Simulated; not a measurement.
With DFT-PBE with PAW potentials, Te in the trigonal Se type structure (P3_121) relaxes to a = 4.525 Å, c = 5.951 Å.

It is gapped at this level: 0.21 eV (indirect). The valence maximum lies on the H–K line, 6 % of the way from H and the conduction minimum at H (2 equivalent valleys).

An equation-of-state fit gives a bulk modulus of 17.2 GPa. The relaxed-ion elastic constants in GPa are C11 = 28.0, C12 = 6.7, C13 = 19.2, C14 = 10.1, C33 = 62.4, C44 = 28.6. The elastic constants imply a Debye temperature near 155 K.

Measured, for comparison: gap (eV) 0.33 [compiled measured gap; temperature not stated; as given in Manish Kothakonda, Aaron D. Kaplan, Eric B. Isaacs et al., ACS Materials Au (2022), arXiv:2208.02841] against 0.21 (no spin–orbit coupling); V (Å³/atom) 33.30 [static lattice; 0 K; as given in K. Lejaeghere, V. Van Speybroeck, G. Van Oost et al., Critical reviews in solid state and materials sciences (2013), arXiv:1204.2733] against 35.17; B₀ (GPa) 19.0 [temperature not stated; as given in Seho Yi, Zhili Zhu, Xiaolin Cai et al., Inorganic Chemistry (2018), arXiv:1712.00894] against 17.2. The calculation is for a static lattice.

The PBE relaxation kept the symmetry of its start. A crystal of weakly bound chains computed without a dispersion correction: the cell and the soft elastic constants depend strongly on that. Spin–orbit coupling is left out wherever it is not named.

Potentials: the later of the program's two PAW sets.
